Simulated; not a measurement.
ZrMo2 (cubic Laves (MgCu2 type), space group No. 227), PBEsol (plane waves, PAW), all energies at zero smearing, with the estimated change up to a 700 eV cutoff added, with one set of potentials and settings (totals compare only within such a set). Cell of 6 atoms (4 Mo, 2 Zr): -27847.923 eV.

```tsv
element	reference phase	E (eV/atom)
Mo	Im-3m, 1 atoms in the cell	-4897.4695
Zr	P6/mmm, 3 atoms in the cell	-4128.6456
```

Formation energy per atom, worked out: (-27847.923 − 4×(-4897.4695) − 2×(-4128.6456))/6 = -0.126 eV/atom (-12 kJ per mol of atoms), at 0 K, without zero-point energy or fitted corrections.

Measured, for comparison: ΔH_f (eV/atom) -0.06 [room temperature; 298 K; as given in Amanda Wang, Ryan Kingsbury, Matthew McDermott et al., Scientific Reports (2021), doi:10.1038/s41598-021-94550-5] against -0.13. The calculation is for a static lattice.

Space group Fd-3m (cubic Laves (MgCu2 type)). The workflow started from an entry of the Crystallography Open Database (COD). Whether it is the stable phase at ambient conditions was not checked. The PBEsol relaxation kept the symmetry of its start; its stability against distortions is not shown here. No spin polarisation was allowed. The references are the lowest solids computed at this level, not always the standard phases.

Potentials: the later of the program's two PAW sets.
